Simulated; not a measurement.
# AlH₃ (triplet): one geometry, many settings at distance Al1–H3 = 3.383 Å

Aim: run AlH₃ (triplet) at one geometry under a spread of methods and options, and see what each costs and gives.

Program: an electronic-structure code, Gaussian basis. Level of theory: the settings change from run to run. These are calculated values, not measurements.

14 further runs of the same task are left out: 1 for a mislabelled method, 8 that didn't finish, 5 set aside as unsound or not needed.

## Step 1: What is computed

The geometry derives from a PBE0/def2-TZVP stationary point (not a proven minimum). One bond is set to the value named and the two fragments are kept rigid.

4 atoms, charge 0, spin multiplicity 3.

Atoms are counted from 1 here; the program's logs count them from 0.

Bond lengths: Al1–H2 1.590 Å, Al1–H4 1.843 Å. Angles: H2–Al1–H4 101.8°.

Geometry (Å):

```
atom     x (Å)     y (Å)     z (Å)
 Al1  -0.01181   0.08520  -0.14483
  H2  -0.01181  -1.36162  -0.80318
  H3   0.76038  -0.62005   3.07247
  H4  -0.43246  -0.29899   1.60779
```

## Step 2: HF/6-31G*

The input, in.yaml:

```yaml
crystal:
  periodic: [false, false, false]
  atoms:
    - {symbol: Al, position_ang: [-0.011809, 0.085198, -0.144834]}
    - {symbol: H, position_ang: [-0.011809, -1.361624, -0.803183]}
    - {symbol: H, position_ang: [0.760381, -0.620054, 3.072467]}
    - {symbol: H, position_ang: [-0.432459, -0.298988, 1.607790]}
basis:
  gaussian: {orbitals: "6-31G*"}
magnetization: {spin_polarized: false, initial_magnetization: 2}
hamiltonian: {xc: hf}
output: {forces: true, orbitals: {seedname: orbitals}}
```

Launch:

```console
$ dft run in.yaml --threads 1 --pin off --events-out ev --progress --plain --max-ram 2393MiB
```

Standard output:

```text
Functional definition: HF
  name "HF"
  cite "Fock, Z. Phys. 61, 126 (1930) doi:10.1007/BF01340294"
  parent pbe
  exchange = exact_x
  correlation = 0
262 factors; integrals over basis functions are off by at most 6.6e-4 eV
mean field evaluation 1: about -6624.2656 eV, gradient 7.7e0 eV
mean field evaluation 2: about -6624.2683 eV, gradient 7.7e0 eV
mean field evaluation 4: about -6625.5556 eV, gradient 9.7e-1 eV
mean field evaluation 8: about -6625.5691 eV, gradient 9.4e-4 eV
mean field evaluation 16: about -6619.1973 eV, gradient 8.9e0 eV
mean field -6625.56908985 eV, -243.4851730800 hartree, gradient 1.0e-5 eV, S^2 2.000000; 0 other end points of the search recorded, 0 dependent functions left out
the calculation of the forces begins
reference -6625.56908985 eV, -243.4851730800 hartree; 9, 7 occupied and 16, 18 virtual orbitals, 262 factors
Total energy: -6625.56908985 eV, -243.4851730800 hartree
Atom 0 at    -0.011809     0.085198    -0.144834 Å, force    -0.634389    -1.008852     2.345376 eV/Å
Atom 1 at    -0.011809    -1.361624    -0.803183 Å, force     0.113752     0.146923    -0.495311 eV/Å
Atom 2 at     0.760381    -0.620054     3.072467 Å, force     0.224262    -0.062065     0.325135 eV/Å
Atom 3 at    -0.432459    -0.298988     1.607790 Å, force     0.296376     0.923994    -2.175201 eV/Å
Dipole moment:     0.065573     0.281739    -0.290792 e Å
```

Wall time 0.15 s (1 thread of Arm Neoverse V2, shared host).

## Step 3: CASSCF(2,5)/def2-SVP

in.yaml, as its differences from that of step 2:

```diff
@@ -8,5 +8,5 @@
 basis:
-  gaussian: {orbitals: "6-31G*"}
+  gaussian: {orbitals: def2-SVP}
 magnetization: {spin_polarized: false, initial_magnetization: 2}
-hamiltonian: {xc: hf}
-output: {forces: true, orbitals: {seedname: orbitals}}
+correlation: {active_space: {window: {electrons: 2, orbitals: 5}}}
+output: {forces: true}
```

Launched as before.

Standard output (excerpt; [...] marks lines left out):

```text
Functional definition: HF
  name "HF"
  cite "Fock, Z. Phys. 61, 126 (1930) doi:10.1007/BF01340294"
  parent pbe
[...]
316 factors; integrals over basis functions are off by at most 1.4e-3 eV
[...]
mean field -6623.87647048 eV, -243.4229704655 hartree, gradient 3.5e-6 eV, S^2 2.000000; 1 other end points of the search recorded, 0 dependent functions left out
reference -6623.87647048 eV, -243.4229704655 hartree; 9, 7 occupied and 24, 26 virtual orbitals, 316 factors
state -6623.88031252 eV, -243.4231116578 hartree
[...]
Total energy: -6623.88031252 eV, -243.4231116578 hartree
Atom 0 at    -0.011809     0.085198    -0.144834 Å, force    -0.638102    -1.075272     2.321662 eV/Å
Atom 1 at    -0.011809    -1.361624    -0.803183 Å, force     0.117895     0.205423    -0.477580 eV/Å
Atom 2 at     0.760381    -0.620054     3.072467 Å, force     0.211697    -0.060772     0.308899 eV/Å
Atom 3 at    -0.432459    -0.298988     1.607790 Å, force     0.308510     0.930621    -2.152981 eV/Å
Dipole moment:     0.068402     0.301791    -0.301981 e Å
```

It took 0.48 s on 1 thread of Arm Neoverse V2, shared host.

From the report: 25 determinants; active occupations 1.00, 1.00, 0.00, 0.00, 0.00.

## Step 4: CCSD(T)/6-31G

The input, in.yaml:

```yaml
crystal:
  periodic: [false, false, false]
  atoms:
    - {symbol: Al, position_ang: [-0.011809, 0.085198, -0.144834]}
    - {symbol: H, position_ang: [-0.011809, -1.361624, -0.803183]}
    - {symbol: H, position_ang: [0.760381, -0.620054, 3.072467]}
    - {symbol: H, position_ang: [-0.432459, -0.298988, 1.607790]}
basis:
  gaussian: {orbitals: 6-31G}
magnetization: {spin_polarized: true, initial_magnetization: 2}
hamiltonian: {xc: {name: PBE0}}
correlation: {method: ccsd_t, electrons: all}
accuracy: high
scf: {lower_state_search: light}
```

Launched as before.

Standard output (excerpt; [...] marks lines left out):

```text
Functional definition: PBE0
  name "PBE0"
  cite "Adamo & Barone, J. Chem. Phys. 110, 6158 (1999) doi:10.1063/1.478522"
  cite "Perdew, Burke & Ernzerhof, Phys. Rev. Lett. 77, 3865 (1996) doi:10.1103/PhysRevLett.77.3865"
  parent pbe
[...]
410 factors; integrals over basis functions are off by at most 3.1e-9 eV
[...]
mean field -6636.73405416 eV, -243.8954779504 hartree, gradient 6.8e-8 eV, S^2 2.002467; 0 other end points of the search recorded, 0 dependent functions left out
reference -6624.98000507 eV, -243.4635246137 hartree; 9, 7 occupied and 10, 12 virtual orbitals, 410 factors
second order -1.03239726 eV of doubles, -0.11722559 eV of singles
cycle   1  -1.39814634 eV  change   -2.5e-1 eV  update   4.9e-2
[...]
cycle  26  -1.54733648 eV  change   2.2e-10 eV  update   1.6e-9
perturbative correction -0.02348828 eV, -0.0008631784 hartree
Total energy: -6626.55082983 eV, -243.5212513587 hartree
```

It took 1.5 s on 1 thread of Arm Neoverse V2, shared host.

From the report: ⟨S²⟩ of the determinant 2.002 (pure triplet: 2.00); correlation -1.5708 eV; T1 0.012; largest double amplitude 0.04. The orbitals are Kohn-Sham ones, so correlation energy and T1 don't compare with those on Hartree-Fock orbitals.

## Step 5: CCSD on UHF/def2-SVPD

in.yaml, as its differences from that of step 4:

```diff
@@ -8,7 +8,6 @@
 basis:
-  gaussian: {orbitals: 6-31G}
+  gaussian: {orbitals: def2-SVPD}
 magnetization: {spin_polarized: true, initial_magnetization: 2}
-hamiltonian: {xc: {name: PBE0}}
-correlation: {method: ccsd_t, electrons: all}
-accuracy: high
-scf: {lower_state_search: light}
+hamiltonian: {pseudopotentials: {relativity: scalar}}
+correlation: {method: ccsd, electrons: outside_noble_gas}
+scf: {lower_state_search: off}
```

Launched as before.

Standard output (excerpt; [...] marks lines left out):

```text
Functional definition: HF
  name "HF"
  cite "Fock, Z. Phys. 61, 126 (1930) doi:10.1007/BF01340294"
  parent pbe
[...]
449 factors; integrals over basis functions are off by at most 1.0e-3 eV
[...]
mean field -6634.77917001 eV, -243.8236372830 hartree, gradient 3.6e-6 eV, S^2 2.008417; 0 other end points of the search recorded, 0 dependent functions left out
5 core orbitals not correlated: weight in the atoms' cores, before any rotation towards them, 1.000 or more for the frozen orbitals, at most 0.000 for the correlated occupied ones
reference -6634.77917001 eV, -243.8236372830 hartree; 4, 2 occupied and 39, 41 virtual orbitals, 449 factors
second order -1.66918799 eV of doubles, -0.00000000 eV of singles
cycle   1  -2.05803360 eV  change   -3.9e-1 eV  update   5.5e-2
[...]
cycle  14  -2.25478291 eV  change   -6.5e-7 eV  update   2.3e-6
Total energy: -6637.03395292 eV, -243.9064990266 hartree
Relativity: scalar
Checks for a lower state left out: stability, starts, cluster_reference, orbital_swaps, neighbouring_geometries, increment
```

Run time: 0.45 s. Hardware: 1 thread of Arm Neoverse V2, shared host.

From the report: ⟨S²⟩ of the determinant 2.008 (pure triplet: 2.00); correlation -2.2548 eV; T1 0.018; largest double amplitude 0.03.

## Step 6: MRCISD+Q(relaxed)(4,7)/cc-pVDZ

The input, in.yaml:

```yaml
crystal:
  periodic: [false, false, false]
  atoms:
    - {symbol: Al, position_ang: [-0.011809, 0.085198, -0.144834]}
    - {symbol: H, position_ang: [-0.011809, -1.361624, -0.803183]}
    - {symbol: H, position_ang: [0.760381, -0.620054, 3.072467]}
    - {symbol: H, position_ang: [-0.432459, -0.298988, 1.607790]}
basis:
  gaussian: {orbitals: cc-pVDZ}
magnetization: {spin_polarized: false, initial_magnetization: 2}
correlation: {method: fic_mrcisd_q_relaxed, electrons: outside_noble_gas, active_space: {window: {electrons: 4, orbitals: 7}}}
```

Same command.

Standard output (excerpt; [...] marks lines left out):

```text
Functional definition: HF
  name "HF"
  cite "Fock, Z. Phys. 61, 126 (1930) doi:10.1007/BF01340294"
  parent pbe
[...]
309 factors; integrals over basis functions are off by at most 9.8e-4 eV
[...]
mean field -6626.04341240 eV, -243.5026041122 hartree, gradient 2.3e-6 eV, S^2 2.000000; 0 other end points of the search recorded, 0 dependent functions left out
reference -6626.04341240 eV, -243.5026041122 hartree; 9, 7 occupied and 24, 26 virtual orbitals, 309 factors
state -6626.87902159 eV, -243.5333121834 hartree
contracted CI cycle   1: correlation -0.00000000 eV, -0.0000000000 hartree, residual 7.85e0 eV
contracted CI cycle   2: correlation -1.23710830 eV, -0.0454628913 hartree, residual 2.01e0 eV
contracted CI cycle   3: correlation -1.32678595 eV, -0.0487584842 hartree, residual 1.01e0 eV
contracted CI cycle   4: correlation -1.34914304 eV, -0.0495800921 hartree, residual 4.84e-1 eV
[...]
contracted CI cycle   6: correlation -1.35586723 eV, -0.0498272016 hartree, residual 1.03e-1 eV
contracted CI cycle   7: correlation -1.35613388 eV, -0.0498370008 hartree, residual 5.34e-2 eV
contracted CI cycle   8: correlation -1.35620550 eV, -0.0498396330 hartree, residual 2.72e-2 eV
contracted CI cycle   9: correlation -1.35622658 eV, -0.0498404076 hartree, residual 1.77e-2 eV
contracted CI cycle  10: correlation -1.35623517 eV, -0.0498407230 hartree, residual 1.05e-2 eV
contracted CI cycle  11: correlation -1.35623768 eV, -0.0498408153 hartree, residual 5.47e-3 eV
contracted CI cycle  12: correlation -1.35623845 eV, -0.0498408437 hartree, residual 2.92e-3 eV
contracted CI cycle  13: correlation -1.35623868 eV, -0.0498408520 hartree, residual 1.73e-3 eV
contracted CI cycle  14: correlation -1.35623876 eV, -0.0498408552 hartree, residual 1.10e-3 eV
state -6626.87902159 eV, -243.5333121834 hartree; corrected -6628.29406864 eV, -243.5853142035 hartree
Total energy: -6628.29406864 eV, -243.5853142035 hartree
```

Run time: 1.7 s. Hardware: 1 thread of Arm Neoverse V2, shared host.

From the report: 441 determinants; active occupations 1.95, 1.00, 1.00, 0.03, 0.01, 0.01, 0.00.

## Step 7: NEVPT2(4,9)/cc-pVDZ

in.yaml, as its differences from that of step 6:

```diff
@@ -10,2 +10,2 @@
 magnetization: {spin_polarized: false, initial_magnetization: 2}
-correlation: {method: fic_mrcisd_q_relaxed, electrons: outside_noble_gas, active_space: {window: {electrons: 4, orbitals: 7}}}
+correlation: {method: sc_nevpt2, electrons: outside_noble_gas, active_space: {window: {electrons: 4, orbitals: 9}, states: [{multiplicity: 3, weights: [0.5, 0.5, 0.5]}], root: 1}}
```

Same command.

Standard output (excerpt; [...] marks lines left out):

```text
Functional definition: HF
  name "HF"
  cite "Fock, Z. Phys. 61, 126 (1930) doi:10.1007/BF01340294"
  parent pbe
[...]
603 factors; integrals over basis functions are off by at most 1.6e-7 eV
[...]
mean field -6626.04347201 eV, -243.5026063027 hartree, gradient 2.3e-6 eV, S^2 2.000000; 0 other end points of the search recorded, 0 dependent functions left out
reference -6626.04347201 eV, -243.5026063027 hartree; 9, 7 occupied and 24, 26 virtual orbitals, 603 factors
state -6626.79181162 eV, -243.5301072761 hartree
state -6624.63212346 eV, -243.4507402002 hartree
state -6623.40502776 eV, -243.4056452648 hartree
state -6626.79181162 eV, -243.5301072761 hartree; corrected -6627.85433955 eV, -243.5691544574 hartree
state -6624.63212346 eV, -243.4507402002 hartree; corrected -6625.69034793 eV, -243.4896292321 hartree
state -6623.40502776 eV, -243.4056452648 hartree; corrected -6624.47206344 eV, -243.4448581030 hartree
Total energy: -6625.69034793 eV, -243.4896292321 hartree
```

Run time: 5 s. Hardware: 1 thread of Arm Neoverse V2, shared host.

From the report: 1,296 determinants; active occupations (of the averaged states) 1.66, 1.00, 0.70, 0.59, 0.04, 0.01, 0.00, 0.00, 0.00.

## Step 8: NEVPT4(SD)(4,6)/cc-pVDZ

in.yaml, as its differences from that of step 7:

```diff
@@ -10,2 +10,3 @@
 magnetization: {spin_polarized: false, initial_magnetization: 2}
-correlation: {method: sc_nevpt2, electrons: outside_noble_gas, active_space: {window: {electrons: 4, orbitals: 9}, states: [{multiplicity: 3, weights: [0.5, 0.5, 0.5]}], root: 1}}
+correlation: {method: fic_nevpt4_sd, electrons: outside_noble_gas, active_space: {window: {electrons: 4, orbitals: 6}, states: [{multiplicity: 3, weights: [0.5, 1, 1, 0.5]}, {multiplicity: 5, weights: [1]}], root: 0}}
+accuracy: high
```

The command is unchanged.

Standard output (excerpt; [...] marks lines left out):

```text
Functional definition: HF
  name "HF"
  cite "Fock, Z. Phys. 61, 126 (1930) doi:10.1007/BF01340294"
  parent pbe
[...]
670 factors; integrals over basis functions are off by at most 3.5e-9 eV
[...]
mean field -6626.04347203 eV, -243.5026063034 hartree, gradient 2.2e-8 eV, S^2 2.000000; 0 other end points of the search recorded, 0 dependent functions left out
reference -6626.04347203 eV, -243.5026063034 hartree; 9, 7 occupied and 24, 26 virtual orbitals, 670 factors
state -6626.51500871 eV, -243.5199349569 hartree
state -6624.34151519 eV, -243.4400605431 hartree
state -6623.28771973 eV, -243.4013342744 hartree
state -6622.95313853 eV, -243.3890386421 hartree
state -6626.51500871 eV, -243.5199349569 hartree; corrected -6628.21461362 eV, -243.5823942853 hartree
state -6624.34151519 eV, -243.4400605431 hartree; corrected -6626.05862126 eV, -243.5031630275 hartree
state -6623.28771973 eV, -243.4013342744 hartree; corrected -6624.96900250 eV, -243.4631202766 hartree
state -6622.95313853 eV, -243.3890386421 hartree; corrected -6624.84015780 eV, -243.4583853211 hartree
state -6622.67753727 eV, -243.3789104825 hartree
state -6622.67753727 eV, -243.3789104825 hartree; corrected -6624.27946901 eV, -243.4377803883 hartree
Total energy: -6628.21461362 eV, -243.5823942853 hartree
```

Run time: 1.5 s. Hardware: 1 thread of Arm Neoverse V2, shared host.

From the report: 225 determinants; active occupations (of the averaged states) 1.38, 1.02, 0.83, 0.73, 0.03, 0.00.

## Step 9: CCSD/cc-pVDZ

The input, in.yaml:

```yaml
crystal:
  periodic: [false, false, false]
  atoms:
    - {symbol: Al, position_ang: [-0.011809, 0.085198, -0.144834]}
    - {symbol: H, position_ang: [-0.011809, -1.361624, -0.803183]}
    - {symbol: H, position_ang: [0.760381, -0.620054, 3.072467]}
    - {symbol: H, position_ang: [-0.432459, -0.298988, 1.607790]}
basis:
  gaussian: {orbitals: cc-pVDZ}
magnetization: {spin_polarized: true, initial_magnetization: 2}
hamiltonian: {xc: {name: PBE}}
correlation: {method: ccsd, electrons: outside_noble_gas, diis_vectors: 2}
scf: {lower_state_search: off}
output: {forces: true}
```

The command is unchanged.

Standard output (excerpt; [...] marks lines left out):

```text
Functional definition: PBE
  name "PBE"
  cite "Perdew, Burke & Ernzerhof, Phys. Rev. Lett. 77, 3865 (1996) doi:10.1103/PhysRevLett.77.3865"
  parent pbe
[...]
309 factors; integrals over basis functions are off by at most 9.8e-4 eV
[...]
mean field -6636.73933700 eV, -243.8956720912 hartree, gradient 1.6e-6 eV, S^2 2.003429; 0 other end points of the search recorded, 0 dependent functions left out
5 core orbitals not correlated: weight in the atoms' cores, before any rotation towards them, 1.000 or more for the frozen orbitals, at most 0.000 for the correlated occupied ones
reference -6625.71572782 eV, -243.4905619259 hartree; 4, 2 occupied and 24, 26 virtual orbitals, 309 factors
second order -1.73291919 eV of doubles, -0.19293648 eV of singles
cycle   1  -2.28815078 eV  change   -3.6e-1 eV  update   5.0e-2
[...]
cycle  18  -2.44018393 eV  change   -2.9e-8 eV  update   1.3e-6
[...]
Total energy: -6628.15591175 eV, -243.5802370314 hartree
Atom 0 at    -0.011809     0.085198    -0.144834 Å, force    -0.507397    -0.728043     2.067647 eV/Å
Atom 1 at    -0.011809    -1.361624    -0.803183 Å, force     0.096349    -0.017083    -0.511193 eV/Å
Atom 2 at     0.760381    -0.620054     3.072467 Å, force     0.130139    -0.021515     0.161690 eV/Å
Atom 3 at    -0.432459    -0.298988     1.607790 Å, force     0.280908     0.766641    -1.718144 eV/Å
Dipole moment:     0.032152     0.216832    -0.259597 e Å
Checks for a lower state left out: starts, cluster_reference, orbital_swaps, neighbouring_geometries, increment
```

Run time: 1.5 s. Hardware: 1 thread of Arm Neoverse V2, shared host.

From the report: ⟨S²⟩ of the determinant 2.003 (pure triplet: 2.00); correlation -2.4402 eV; T1 0.033; largest double amplitude 0.03. The orbitals are Kohn-Sham ones, so correlation energy and T1 don't compare with those on Hartree-Fock orbitals.

## Step 10: CCSDT on UHF/6-31++G**

The input, in.yaml:

```yaml
crystal:
  periodic: [false, false, false]
  atoms:
    - {symbol: Al, position_ang: [-0.011809, 0.085198, -0.144834]}
    - {symbol: H, position_ang: [-0.011809, -1.361624, -0.803183]}
    - {symbol: H, position_ang: [0.760381, -0.620054, 3.072467]}
    - {symbol: H, position_ang: [-0.432459, -0.298988, 1.607790]}
basis:
  gaussian: {orbitals: "6-31++G**", fitting: {mean_field: def2-universal-jkfit}}
magnetization: {spin_polarized: true, initial_magnetization: 2}
hamiltonian: {pseudopotentials: {relativity: scalar}}
correlation: {method: ccsdt, electrons: outside_noble_gas, diis_vectors: 1}
scf: {lower_state_search: full}
output: {forces: true}
```

The command is unchanged.

Standard output (excerpt; [...] marks lines left out):

```text
Functional definition: HF
  name "HF"
  cite "Fock, Z. Phys. 61, 126 (1930) doi:10.1007/BF01340294"
  parent pbe
[...]
182 factors; integrals over basis functions are off by at most 4.5e-1 eV
[...]
mean field -6636.47792598 eV, -243.8860654134 hartree, gradient 2.0e-6 eV, S^2 2.006433; 5 other end points of the search recorded, 0 dependent functions left out
determinant -6636.47792598 eV, -243.8860654134 hartree, with singles and doubles -6638.43912641 eV, -243.9581381999 hartree
determinant -6634.30117205 eV, -243.8060711821 hartree, with singles and doubles -6636.20234520 eV, -243.8759380065 hartree
5 core orbitals not correlated: weight in the atoms' cores, before any rotation towards them, 1.000 or more for the frozen orbitals, at most 0.000 for the correlated occupied ones
reference -6636.47792598 eV, -243.8860654134 hartree; 4, 2 occupied and 32, 34 virtual orbitals, 182 factors
second order -1.45544583 eV of doubles, -0.00000000 eV of singles
cycle   1  -1.77361794 eV  change   -3.2e-1 eV  update   5.4e-2
[...]
cycle  33  -2.00179372 eV  change    9.4e-8 eV  update   6.2e-7
[...]
Total energy: -6638.47971970 eV, -243.9596299756 hartree
Relativity: scalar
Atom 0 at    -0.011809     0.085198    -0.144834 Å, force    -0.520725    -0.817253     2.081827 eV/Å
Atom 1 at    -0.011809    -1.361624    -0.803183 Å, force     0.094666     0.065392    -0.466133 eV/Å
Atom 2 at     0.760381    -0.620054     3.072467 Å, force     0.135480    -0.023372     0.170343 eV/Å
Atom 3 at    -0.432459    -0.298988     1.607790 Å, force     0.290579     0.775233    -1.786037 eV/Å
Dipole moment:     0.036789     0.245354    -0.281663 e Å
```

Run time: 16 s. Hardware: 1 thread of Arm Neoverse V2, shared host; peak memory 0.29 GiB.

From the report: ⟨S²⟩ of the determinant 2.006 (pure triplet: 2.00); correlation -2.0018 eV; T1 0.019; largest double amplitude 0.03.

## Step 11: The runs in one table

Where basis and cores are those of an earlier FCI/cc-pVDZ run (-6628.2825 eV), and the state is the same kind, the miss against it is given.

```
                                              level         correlated  functions  energy (eV)  from FCI (meV)    time
                                          HF/6-31G*                            25   -6625.5691                  0.15 s
                               CASSCF(2,5)/def2-SVP                            33   -6623.8803                  0.48 s
                   CCSD(T)/6-31G (on PBE0 orbitals)                all         19   -6626.5508                   1.5 s
             CCSD on UHF/def2-SVPD (relativity set)  outside noble gas         48   -6637.0340                  0.45 s
                     MRCISD+Q(relaxed)(4,7)/cc-pVDZ  outside noble gas         33   -6628.2941           -11.5   1.7 s
 NEVPT2(4,9)/cc-pVDZ (excited root 1 of an average)  outside noble gas         33   -6625.6903                     5 s
NEVPT4(SD)(4,6)/cc-pVDZ (lowest root of an average)  outside noble gas         33   -6628.2146                   1.5 s
                     CCSD/cc-pVDZ (on PBE orbitals)  outside noble gas         33   -6628.1559           126.6   1.5 s
            CCSDT on UHF/6-31++G** (relativity set)  outside noble gas         41   -6638.4797                    16 s
```

## Step 12: Results

| quantity | value |
| --- | --- |
| runs | 9 |
| quickest | HF/6-31G*, 0.15 s |
| slowest | CCSDT on UHF/6-31++G** (relativity set), 16 s |

What this shows: Total energies in different bases, with other cores or another treatment of relativity can't be set against each other. CCSDT on UHF/6-31++G** (relativity set) took 107 times as long as HF/6-31G*; the jobs differ in more than the method. Among the correlated runs with a miss given, it spans -12 to +127 meV. Cores frozen from Kohn-Sham orbitals shift the total energy.
